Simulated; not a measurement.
In plane-wave PAW r²SCAN, PtS₂ in the CdI2 type structure (P-3m1) relaxes to a = 3.548 Å, c = 5.613 Å. Pt has 6 nearest neighbours from 2.39 Å (octahedral); S has 3 nearest neighbours from 2.39 Å (trigonal pyramidal). Against the elements it lies at -0.45 eV/atom, with no fitted shifts.

The Kohn–Sham gap is 1.23 eV (indirect).

Measured, for comparison: gap (eV) 0.70 [bulk, cited; temperature not stated; as given in Two-dimensional noble-metal chalcogenides and phosphochalcogenides, Angew. Chem. Int. Ed. (2020), anie201914886, PMC7463173] against 1.23 (no spin–orbit coupling); a (Å) 3.542 [temperature not stated; as given in Torbjörn Björkman, The Journal of Chemical Physics (2014), arXiv:1406.2436] against 3.548; c (Å) 5.036 [temperature not stated; as given in Torbjörn Björkman, The Journal of Chemical Physics (2014), arXiv:1406.2436] against 5.613. The calculation is for a static lattice.

Symmetry was held in the r²SCAN relaxation. No spin polarisation was allowed. A crystal of weakly bound layers computed without a dispersion correction: the cell and the soft elastic constants depend strongly on that. The references are the lowest solids computed at this level, not always the standard phases. Spin–orbit coupling is left out wherever it is not named.

Potentials: the later of the program's two PAW sets.
